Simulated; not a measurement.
**AlBH₂ (singlet): correlated methods under varied settings at scale of all distances = 1.099**

What do other methods and options give for AlBH₂ (singlet) at this geometry, and how long do they take?

Program: an electronic-structure code, Gaussian basis. Level of theory: the settings change from run to run. These are calculated values, not measurements.

13 further runs of the same task are left out: 1 for a mislabelled method, 10 that didn't finish, 2 set aside as unsound or not needed.

## (1) The system

The geometry derives from a PBE0/def2-TZVP stationary point (not a proven minimum). All distances are scaled together.

4 atoms, charge 0, spin multiplicity 1.

Atoms are counted from 1 here; the program's logs count them from 0.

Bond lengths: B1–Al2 2.462 Å, B1–H3 1.325 Å, B1–H4 1.325 Å. Angles: Al2–B1–H3 123.6°, Al2–B1–H4 123.6°, H3–B1–H4 112.9°.

As a file:

```
atom    x (Å)     y (Å)     z (Å)
  B1  0.00000   0.00000   1.63178
 Al2  0.00000   0.00000  -0.83048
  H3  0.00000   1.10447   2.36441
  H4  0.00000  -1.10447   2.36441
```

## (2) CCSD(T)/def2-mTZVP

Contents of in.yaml:

```yaml
crystal:
  periodic: [false, false, false]
  atoms:
    - {symbol: B, position_ang: [0.000000, 0.000000, 1.631779]}
    - {symbol: Al, position_ang: [0.000000, 0.000000, -0.830477]}
    - {symbol: H, position_ang: [0.000000, 1.104473, 2.364412]}
    - {symbol: H, position_ang: [0.000000, -1.104473, 2.364412]}
basis:
  gaussian: {orbitals: def2-mTZVP}
magnetization: {spin_polarized: false}
hamiltonian: {xc: {name: r2SCAN}}
correlation: {method: ccsd_t, electrons: valence, diis_vectors: 1}
scf: {lower_state_search: off}
output: {forces: true}
```

Started as:

```sh
dft run in.yaml --threads 1 --pin off --events-out ev --progress --plain --max-ram 2393MiB
```

Output:

```text
Functional definition: r2SCAN
  name "r2SCAN"
  cite "Furness, Kaplan, Ning, Perdew & Sun, J. Phys. Chem. Lett. 11, 8208 (2020) doi:10.1021/acs.jpclett.0c02405"
  cite "Furness, Kaplan, Ning, Perdew & Sun, J. Phys. Chem. Lett. 11, 9248 (2020) doi:10.1021/acs.jpclett.0c03077"
  parent r2scan
  parameter k0 = 0.174
  parameter k1 = 0.065
  parameter a1 = 4.9479
  exchange = r2scan_x(k0 = k0, k1 = k1, a1 = a1)
  correlation = r2scan_c
these checks for a lower state are left out or cut short: starts, cluster_reference, orbital_swaps, neighbouring_geometries, increment
439 factors; integrals over basis functions are off by at most 8.9e-4 eV
mean field evaluation 1: about -7299.4966 eV, gradient 1.9e1 eV
mean field evaluation 2: about -7299.4882 eV, gradient 1.9e1 eV
mean field evaluation 4: about -7301.1556 eV, gradient 1.7e0 eV
mean field evaluation 8: about -7301.1677 eV, gradient 1.7e-2 eV
mean field evaluation 16: about -7301.1677 eV, gradient 1.8e-6 eV
mean field -7301.16774166 eV, -268.3129655967 hartree, gradient 1.8e-6 eV, S^2 0.000000; 0 other end points of the search recorded, 0 dependent functions left out; unrestricted orbitals would lower it
6 core orbitals not correlated: weight in the atoms' cores, before any rotation towards them, 1.000 or more for the frozen orbitals, at most 0.000 for the correlated occupied ones
reference -7283.39787888 eV, -267.6599351843 hartree; 4, 4 occupied and 37, 37 virtual orbitals, 439 factors
second order -3.08060363 eV of doubles, -0.12037136 eV of singles
cycle   1  -3.68483773 eV  change   -4.9e-1 eV  update   7.5e-2
cycle   2  -3.95458262 eV  change   -2.7e-1 eV  update   3.2e-2
cycle   3  -3.97773398 eV  change   -2.3e-2 eV  update   9.6e-3
cycle   4  -3.98119983 eV  change   -3.5e-3 eV  update   3.8e-3
cycle   5  -3.97935054 eV  change    1.8e-3 eV  update   2.0e-3
cycle   6  -3.97976710 eV  change   -4.2e-4 eV  update   1.3e-3
cycle   7  -3.97960462 eV  change    1.6e-4 eV  update   8.1e-4
cycle   8  -3.97988036 eV  change   -2.8e-4 eV  update   5.2e-4
cycle   9  -3.97986323 eV  change    1.7e-5 eV  update   3.2e-4
cycle  10  -3.97995259 eV  change   -8.9e-5 eV  update   2.1e-4
cycle  11  -3.97995091 eV  change    1.7e-6 eV  update   1.4e-4
cycle  12  -3.97998805 eV  change   -3.7e-5 eV  update   9.2e-5
cycle  13  -3.97998968 eV  change   -1.6e-6 eV  update   5.8e-5
cycle  14  -3.98000523 eV  change   -1.6e-5 eV  update   3.7e-5
cycle  15  -3.98000566 eV  change   -4.3e-7 eV  update   2.4e-5
cycle  16  -3.98001174 eV  change   -6.1e-6 eV  update   1.6e-5
cycle  17  -3.98001248 eV  change   -7.4e-7 eV  update   1.1e-5
cycle  18  -3.98001537 eV  change   -2.9e-6 eV  update   6.8e-6
cycle  19  -3.98001553 eV  change   -1.7e-7 eV  update   4.2e-6
cycle  20  -3.98001660 eV  change   -1.1e-6 eV  update   2.8e-6
perturbative correction -0.11341894 eV, -0.0041680692 hartree
the calculation of the forces begins
Total energy: -7287.49131441 eV, -267.8103661656 hartree
Atom 0 at     0.000000     0.000000     1.631779 Å, force     0.000000    -0.000000     0.963285 eV/Å
Atom 1 at     0.000000     0.000000    -0.830477 Å, force    -0.000000     0.000000     1.196492 eV/Å
Atom 2 at     0.000000     1.104473     2.364412 Å, force    -0.000000    -1.685121    -1.079888 eV/Å
Atom 3 at     0.000000    -1.104473     2.364412 Å, force    -0.000000     1.685121    -1.079888 eV/Å
Dipole moment:    -0.000000     0.000000    -0.231584 e Å
Checks for a lower state left out: starts, cluster_reference, orbital_swaps, neighbouring_geometries, increment
```

Wall time 3.5 s (1 thread of Arm Neoverse V2, shared host).

From the report: correlation -4.0934 eV; T1 0.013; largest double amplitude 0.07. The orbitals are Kohn-Sham ones, so correlation energy and T1 don't compare with those on Hartree-Fock orbitals.

## (3) CCSD(T)/def2-TZVP

in.yaml, as its differences from that of step 2:

```diff
@@ -8,7 +8,6 @@
 basis:
-  gaussian: {orbitals: def2-mTZVP}
+  gaussian: {orbitals: def2-TZVP}
 magnetization: {spin_polarized: false}
-hamiltonian: {xc: {name: r2SCAN}}
-correlation: {method: ccsd_t, electrons: valence, diis_vectors: 1}
-scf: {lower_state_search: off}
+hamiltonian: {xc: {name: PBE0}, pseudopotentials: {relativity: scalar}}
+correlation: {method: ccsd_t, electrons: outside_noble_gas}
 output: {forces: true}
```

Launched as before.

Output:

```text
Functional definition: PBE0
  name "PBE0"
  cite "Adamo & Barone, J. Chem. Phys. 110, 6158 (1999) doi:10.1063/1.478522"
  cite "Perdew, Burke & Ernzerhof, Phys. Rev. Lett. 77, 3865 (1996) doi:10.1103/PhysRevLett.77.3865"
  parent pbe
  parameter a = 0.25
  parameter kappa = 0.804
  parameter beta = 0.06672455060314922
  exchange = (1 - a)*pbe_x(kappa = kappa, mu = beta*pi^2/3) + a*exact_x
  correlation = pbe_c(beta = beta)
527 factors; integrals over basis functions are off by at most 1.1e-3 eV
mean field evaluation 1: about -7308.0158 eV, gradient 1.8e1 eV
mean field evaluation 2: about -7308.0117 eV, gradient 1.8e1 eV
mean field evaluation 4: about -7309.5660 eV, gradient 1.2e0 eV
mean field evaluation 8: about -7309.5704 eV, gradient 9.4e-3 eV
mean field evaluation 16: about -7309.5704 eV, gradient 2.6e-6 eV
mean field -7309.57039854 eV, -268.6217575415 hartree, gradient 2.6e-6 eV, S^2 0.000000; 0 other end points of the search recorded, 0 dependent functions left out; unrestricted orbitals would lower it
6 core orbitals not correlated: weight in the atoms' cores, before any rotation towards them, 1.000 or more for the frozen orbitals, at most 0.000 for the correlated occupied ones
reference -7294.47260863 eV, -268.0669239961 hartree; 4, 4 occupied and 70, 70 virtual orbitals, 527 factors
second order -4.11628951 eV of doubles, -0.12564350 eV of singles
cycle   1  -4.81713092 eV  change   -5.8e-1 eV  update   7.4e-2
cycle   2  -5.08589187 eV  change   -2.7e-1 eV  update   3.2e-2
cycle   3  -5.11824247 eV  change   -3.2e-2 eV  update   1.1e-2
cycle   4  -5.11987345 eV  change   -1.6e-3 eV  update   4.8e-3
cycle   5  -5.11917383 eV  change    7.0e-4 eV  update   1.9e-3
cycle   6  -5.11901926 eV  change    1.5e-4 eV  update   1.0e-3
cycle   7  -5.11938483 eV  change   -3.7e-4 eV  update   4.6e-4
cycle   8  -5.11949361 eV  change   -1.1e-4 eV  update   1.6e-4
cycle   9  -5.11947989 eV  change    1.4e-5 eV  update   6.3e-5
cycle  10  -5.11947253 eV  change    7.4e-6 eV  update   2.4e-5
cycle  11  -5.11947660 eV  change   -4.1e-6 eV  update   9.2e-6
cycle  12  -5.11947590 eV  change    7.0e-7 eV  update   3.3e-6
cycle  13  -5.11947623 eV  change   -3.3e-7 eV  update   1.1e-6
perturbative correction -0.16643773 eV, -0.0061164736 hartree
the calculation of the forces begins
Total energy: -7299.75852258 eV, -268.2611777509 hartree
Relativity: scalar
Atom 0 at     0.000000     0.000000     1.631779 Å, force     0.000000     0.000000     1.032262 eV/Å
Atom 1 at     0.000000     0.000000    -0.830477 Å, force    -0.000000    -0.000000     1.140848 eV/Å
Atom 2 at     0.000000     1.104473     2.364412 Å, force     0.000000    -1.685814    -1.086555 eV/Å
Atom 3 at     0.000000    -1.104473     2.364412 Å, force    -0.000000     1.685814    -1.086555 eV/Å
Dipole moment:    -0.000000     0.000000    -0.174331 e Å
```

Wall time 6.5 s (1 thread of Arm Neoverse V2, shared host).

From the report: correlation -5.2859 eV; T1 0.013; largest double amplitude 0.07. The orbitals are Kohn-Sham ones, so correlation energy and T1 don't compare with those on Hartree-Fock orbitals.

## (4) CCSDT(Q) on UHF/def2-SVP

Contents of in.yaml:

```yaml
crystal:
  periodic: [false, false, false]
  atoms:
    - {symbol: B, position_ang: [0.000000, 0.000000, 1.631779]}
    - {symbol: Al, position_ang: [0.000000, 0.000000, -0.830477]}
    - {symbol: H, position_ang: [0.000000, 1.104473, 2.364412]}
    - {symbol: H, position_ang: [0.000000, -1.104473, 2.364412]}
basis:
  gaussian: {orbitals: def2-SVP}
magnetization: {spin_polarized: true, initial_magnetization: 0}
correlation: {method: ccsdt_q, electrons: outside_noble_gas}
```

Launched as before.

Output:

```text
Functional definition: HF
  name "HF"
  cite "Fock, Z. Phys. 61, 126 (1930) doi:10.1007/BF01340294"
  parent pbe
  exchange = exact_x
  correlation = 0
718 factors; integrals over basis functions are off by at most 2.5e-7 eV
mean field evaluation 1: about -7279.9553 eV, gradient 7.3e0 eV
mean field evaluation 2: about -7279.9643 eV, gradient 7.3e0 eV
mean field evaluation 4: about -7280.7812 eV, gradient 6.6e-1 eV
mean field evaluation 8: about -7280.7890 eV, gradient 2.7e-2 eV
mean field evaluation 16: about -7280.8300 eV, gradient 3.0e-1 eV
mean field evaluation 32: about -7280.7958 eV, gradient 1.4e-3 eV
mean field evaluation 64: about -7280.8172 eV, gradient 7.6e-1 eV
mean field evaluation 96: about -7280.8470 eV, gradient 4.4e-1 eV
mean field evaluation 128: about -7280.0126 eV, gradient 1.3e0 eV
mean field evaluation 160: about -7279.3139 eV, gradient 2.9e-3 eV
mean field evaluation 192: about -7280.8572 eV, gradient 1.0e-1 eV
mean field evaluation 224: about -7276.7165 eV, gradient 7.1e-1 eV
mean field evaluation 256: about -7277.2797 eV, gradient 2.9e0 eV
mean field evaluation 288: about -7279.9058 eV, gradient 3.4e-2 eV
mean field evaluation 320: about -7277.2002 eV, gradient 8.2e0 eV
mean field evaluation 352: about -7279.3131 eV, gradient 1.7e-1 eV
mean field evaluation 384: about -7279.9045 eV, gradient 1.0e-1 eV
mean field evaluation 416: about -7277.3612 eV, gradient 8.8e-2 eV
mean field -7280.85875929 eV, -267.5666242607 hartree, gradient 4.1e-6 eV, S^2 0.438530; 15 other end points of the search recorded, 0 dependent functions left out
determinant -7280.85875929 eV, -267.5666242607 hartree, with singles and doubles -7285.10694509 eV, -267.7227422091 hartree
determinant -7279.90583737 eV, -267.5316050260 hartree, with singles and doubles -7283.98870647 eV, -267.6816476980 hartree
determinant -7279.31392963 eV, -267.5098528176 hartree, with singles and doubles -7283.17114419 eV, -267.6516028382 hartree
determinant -7277.90823111 eV, -267.4581943500 hartree, with singles and doubles -7281.71900995 eV, -267.5982378892 hartree
determinant -7277.36131614 eV, -267.4380955956 hartree, with singles and doubles -7281.91328648 eV, -267.6053774200 hartree
determinant -7280.78904231 eV, -267.5640622090 hartree, with singles and doubles -7285.15339329 eV, -267.7244491491 hartree
6 core orbitals not correlated: weight in the atoms' cores, before any rotation towards them, 1.000 or more for the frozen orbitals, at most 0.000 for the correlated occupied ones
reference -7280.85875929 eV, -267.5666242607 hartree; 4, 4 occupied and 32, 32 virtual orbitals, 718 factors
second order -3.16899736 eV of doubles, -0.00000000 eV of singles
cycle   1  -3.80131144 eV  change   -6.3e-1 eV  update   8.5e-2
cycle   2  -4.22025318 eV  change   -4.2e-1 eV  update   5.1e-2
cycle   3  -4.29456686 eV  change   -7.4e-2 eV  update   3.2e-2
cycle   4  -4.33069899 eV  change   -3.6e-2 eV  update   2.6e-2
cycle   5  -4.35933618 eV  change   -2.9e-2 eV  update   1.8e-2
cycle   6  -4.38602688 eV  change   -2.7e-2 eV  update   1.4e-2
cycle   7  -4.40327668 eV  change   -1.7e-2 eV  update   9.6e-3
cycle   8  -4.41868492 eV  change   -1.5e-2 eV  update   6.6e-3
cycle   9  -4.42327421 eV  change   -4.6e-3 eV  update   4.1e-3
cycle  10  -4.42511416 eV  change   -1.8e-3 eV  update   2.1e-3
cycle  11  -4.42555629 eV  change   -4.4e-4 eV  update   9.9e-4
cycle  12  -4.42575989 eV  change   -2.0e-4 eV  update   5.5e-4
cycle  13  -4.42608811 eV  change   -3.3e-4 eV  update   2.5e-4
cycle  14  -4.42600959 eV  change    7.9e-5 eV  update   1.4e-4
cycle  15  -4.42593431 eV  change    7.5e-5 eV  update   8.5e-5
cycle  16  -4.42584742 eV  change    8.7e-5 eV  update   5.1e-5
cycle  17  -4.42582567 eV  change    2.2e-5 eV  update   3.0e-5
cycle  18  -4.42582868 eV  change   -3.0e-6 eV  update   1.8e-5
cycle  19  -4.42583398 eV  change   -5.3e-6 eV  update   1.1e-5
cycle  20  -4.42583334 eV  change    6.4e-7 eV  update   6.2e-6
cycle  21  -4.42583270 eV  change    6.3e-7 eV  update   3.8e-6
cycle  22  -4.42583489 eV  change   -2.2e-6 eV  update   2.4e-6
cycle  23  -4.42583697 eV  change   -2.1e-6 eV  update   1.3e-6
cycle  24  -4.42583849 eV  change   -1.5e-6 eV  update   6.7e-7
cycle  25  -4.42583910 eV  change   -6.1e-7 eV  update   4.5e-7
cycle  26  -4.42583971 eV  change   -6.1e-7 eV  update   3.0e-7
cycle  27  -4.42584000 eV  change   -2.9e-7 eV  update   2.0e-7
perturbative correction -0.00576818 eV, -0.0002119767 hartree
Total energy: -7285.29036747 eV, -267.7294828574 hartree
```

Run time: 15 s. Hardware: 1 thread of Arm Neoverse V2, shared host.

From the report: ⟨S²⟩ of the determinant 0.439 (pure singlet: 0.00); correlation -4.4316 eV; T1 0.111; largest double amplitude 0.10.

## (5) NEVPT2(4,8)/cc-pVDZ

in.yaml, as its differences from that of step 4:

```diff
@@ -8,4 +8,5 @@
 basis:
-  gaussian: {orbitals: def2-SVP}
-magnetization: {spin_polarized: true, initial_magnetization: 0}
-correlation: {method: ccsdt_q, electrons: outside_noble_gas}
+  gaussian: {orbitals: cc-pVDZ}
+hamiltonian: {pseudopotentials: {relativity: scalar}}
+correlation: {method: sc_nevpt2, electrons: outside_noble_gas, active_space: {window: {electrons: 4, orbitals: 8}, states: [{multiplicity: 1, weights: [1, 1, 0.5, 1]}]}}
+output: {forces: true}
```

The command is unchanged.

Output:

```text
Functional definition: HF
  name "HF"
  cite "Fock, Z. Phys. 61, 126 (1930) doi:10.1007/BF01340294"
  parent pbe
  exchange = exact_x
  correlation = 0
780 factors; integrals over basis functions are off by at most 2.3e-7 eV
mean field evaluation 1: about -7293.6607 eV, gradient 1.0e1 eV
mean field evaluation 2: about -7293.6609 eV, gradient 1.0e1 eV
mean field evaluation 4: about -7294.5066 eV, gradient 9.9e-1 eV
mean field evaluation 8: about -7294.5158 eV, gradient 4.3e-4 eV
mean field -7294.51580465 eV, -268.0685114205 hartree, gradient 1.7e-6 eV, S^2 0.000000; 0 other end points of the search recorded, 0 dependent functions left out; unrestricted orbitals would lower it
reference -7294.51580465 eV, -268.0685114205 hartree; 10, 10 occupied and 32, 32 virtual orbitals, 780 factors
state -7295.72953156 eV, -268.1131150619 hartree
state -7294.20693026 eV, -268.0571604959 hartree
state -7293.14823902 eV, -268.0182543105 hartree
state -7292.73598467 eV, -268.0031042425 hartree
state -7295.72953156 eV, -268.1131150619 hartree; corrected -7298.35330356 eV, -268.2095369043 hartree
state -7294.20693026 eV, -268.0571604959 hartree; corrected -7296.83710155 eV, -268.1538175080 hartree
state -7293.14823902 eV, -268.0182543105 hartree; corrected -7295.85548666 eV, -268.1177438263 hartree
state -7292.73598467 eV, -268.0031042425 hartree; corrected -7295.36911813 eV, -268.0998701124 hartree
the calculation of the forces begins
Total energy: -7296.71064759 eV, -268.1491704108 hartree
Relativity: scalar
Atom 0 at     0.000000     0.000000     1.631779 Å, force    -0.000000     0.000000     2.240018 eV/Å
Atom 1 at     0.000000     0.000000    -0.830477 Å, force     0.000000    -0.000000     1.298431 eV/Å
Atom 2 at     0.000000     1.104473     2.364412 Å, force     0.000000    -1.404523    -1.769224 eV/Å
Atom 3 at     0.000000    -1.104473     2.364412 Å, force    -0.000000     1.404523    -1.769224 eV/Å
Dipole moment:    -0.000000    -0.000000    -0.364202 e Å
```

It took 9.5 s on 1 thread of Arm Neoverse V2, shared host.

From the report: 250 determinants; active occupations (of the averaged states) 1.89, 1.00, 0.80, 0.16, 0.08, 0.05, 0.01, 0.01.

## (6) CCSDT(Q) on UHF/cc-pVDZ

Contents of in.yaml:

```yaml
crystal:
  periodic: [false, false, false]
  atoms:
    - {symbol: B, position_ang: [0.000000, 0.000000, 1.631779]}
    - {symbol: Al, position_ang: [0.000000, 0.000000, -0.830477]}
    - {symbol: H, position_ang: [0.000000, 1.104473, 2.364412]}
    - {symbol: H, position_ang: [0.000000, -1.104473, 2.364412]}
basis:
  gaussian: {orbitals: cc-pVDZ, point_charges: [{charge: -0.50, position_ang: [4.581, -0.325, 0.944]}]}
magnetization: {spin_polarized: true, initial_magnetization: 0}
hamiltonian: {pseudopotentials: {relativity: scalar}}
correlation: {method: ccsdt_q, electrons: outside_noble_gas}
scf: {lower_state_search: off}
output: {forces: true}
```

Same command.

Output:

```text
Functional definition: HF
  name "HF"
  cite "Fock, Z. Phys. 61, 126 (1930) doi:10.1007/BF01340294"
  parent pbe
  exchange = exact_x
  correlation = 0
these checks for a lower state are left out or cut short: starts, cluster_reference, orbital_swaps, neighbouring_geometries, increment
780 factors; integrals over basis functions are off by at most 2.3e-7 eV
mean field evaluation 1: about -7293.7550 eV, gradient 7.3e0 eV
mean field evaluation 2: about -7293.7650 eV, gradient 7.3e0 eV
mean field evaluation 4: about -7294.6097 eV, gradient 6.8e-1 eV
mean field evaluation 8: about -7294.6192 eV, gradient 1.1e-3 eV
mean field evaluation 16: about -7294.6243 eV, gradient 3.0e-1 eV
mean field evaluation 32: about -7294.6687 eV, gradient 1.6e-1 eV
mean field -7294.67517515 eV, -268.0743681785 hartree, gradient 6.1e-6 eV, S^2 0.399933; 2 other end points of the search recorded, 0 dependent functions left out
6 core orbitals not correlated: weight in the atoms' cores, before any rotation towards them, 1.000 or more for the frozen orbitals, at most 0.000 for the correlated occupied ones
reference -7294.67517515 eV, -268.0743681785 hartree; 4, 4 occupied and 32, 32 virtual orbitals, 780 factors
second order -3.24116991 eV of doubles, -0.00000000 eV of singles
cycle   1  -3.92175225 eV  change   -6.8e-1 eV  update   8.8e-2
cycle   2  -4.36440352 eV  change   -4.4e-1 eV  update   5.2e-2
cycle   3  -4.43765621 eV  change   -7.3e-2 eV  update   3.3e-2
cycle   4  -4.47843588 eV  change   -4.1e-2 eV  update   2.6e-2
cycle   5  -4.50704303 eV  change   -2.9e-2 eV  update   1.8e-2
cycle   6  -4.53160480 eV  change   -2.5e-2 eV  update   1.4e-2
cycle   7  -4.54958814 eV  change   -1.8e-2 eV  update   8.8e-3
cycle   8  -4.56256173 eV  change   -1.3e-2 eV  update   5.5e-3
cycle   9  -4.56436543 eV  change   -1.8e-3 eV  update   3.3e-3
cycle  10  -4.56556585 eV  change   -1.2e-3 eV  update   1.7e-3
cycle  11  -4.56598114 eV  change   -4.2e-4 eV  update   7.7e-4
cycle  12  -4.56625540 eV  change   -2.7e-4 eV  update   4.1e-4
cycle  13  -4.56653356 eV  change   -2.8e-4 eV  update   1.9e-4
cycle  14  -4.56645433 eV  change    7.9e-5 eV  update   1.0e-4
cycle  15  -4.56639830 eV  change    5.6e-5 eV  update   6.2e-5
cycle  16  -4.56634036 eV  change    5.8e-5 eV  update   3.6e-5
cycle  17  -4.56632930 eV  change    1.1e-5 eV  update   2.2e-5
cycle  18  -4.56633441 eV  change   -5.1e-6 eV  update   1.3e-5
cycle  19  -4.56634055 eV  change   -6.1e-6 eV  update   8.0e-6
cycle  20  -4.56633850 eV  change    2.1e-6 eV  update   4.2e-6
cycle  21  -4.56633680 eV  change    1.7e-6 eV  update   2.3e-6
cycle  22  -4.56633693 eV  change   -1.3e-7 eV  update   1.4e-6
cycle  23  -4.56633759 eV  change   -6.6e-7 eV  update   7.4e-7
cycle  24  -4.56633817 eV  change   -5.8e-7 eV  update   3.7e-7
cycle  25  -4.56633843 eV  change   -2.6e-7 eV  update   2.2e-7
cycle  26  -4.56633851 eV  change   -7.6e-8 eV  update   1.4e-7
perturbative correction -0.00630332 eV, -0.0002316426 hartree
the calculation of the forces begins
Total energy: -7299.24781698 eV, -268.2424096661 hartree
Relativity: scalar
Atom 0 at     0.000000     0.000000     1.631779 Å, force     0.031907    -0.010723     0.883092 eV/Å
Atom 1 at     0.000000     0.000000    -0.830477 Å, force     0.057752    -0.005254     1.080293 eV/Å
Atom 2 at     0.000000     1.104473     2.364412 Å, force    -0.014870    -1.499340    -0.963813 eV/Å
Atom 3 at     0.000000    -1.104473     2.364412 Å, force    -0.021809     1.509886    -0.970620 eV/Å
Dipole moment:     0.116504    -0.010043    -0.145570 e Å
Checks for a lower state left out: starts, cluster_reference, orbital_swaps, neighbouring_geometries, increment
```

Wall time 1.7 min (1 thread of Arm Neoverse V2, shared host); peak memory 1 GiB.

From the report: ⟨S²⟩ of the determinant 0.400 (pure singlet: 0.00); correlation -4.5726 eV; T1 0.106; largest double amplitude 0.09.

## (7) All runs side by side

```
                                                          level         correlated  functions  energy (eV)     time
                        CCSD(T)/def2-mTZVP (on r2SCAN orbitals)            valence         47   -7287.4913    3.5 s
           CCSD(T)/def2-TZVP (on PBE0 orbitals, relativity set)  outside noble gas         80   -7299.7585    6.5 s
                                       CCSDT(Q) on UHF/def2-SVP  outside noble gas         42   -7285.2904     15 s
   NEVPT2(4,8)/cc-pVDZ (mean of several states, relativity set)  outside noble gas         42   -7296.7106    9.5 s
CCSDT(Q) on UHF/cc-pVDZ (beside a point charge, relativity set)  outside noble gas         42   -7299.2478  1.7 min
```

## (8) Outcome

```
quantity                                                                     value
    runs                                                                         5
quickest                            CCSD(T)/def2-mTZVP (on r2SCAN orbitals), 3.5 s
 slowest  CCSDT(Q) on UHF/cc-pVDZ (beside a point charge, relativity set), 1.7 min
```

In words: Total energies in different bases, with other cores or another treatment of relativity can't be set against each other. CCSDT(Q) on UHF/cc-pVDZ (beside a point charge, relativity set) took 29 times as long as CCSD(T)/def2-mTZVP (on r2SCAN orbitals); the jobs differ in more than the method.
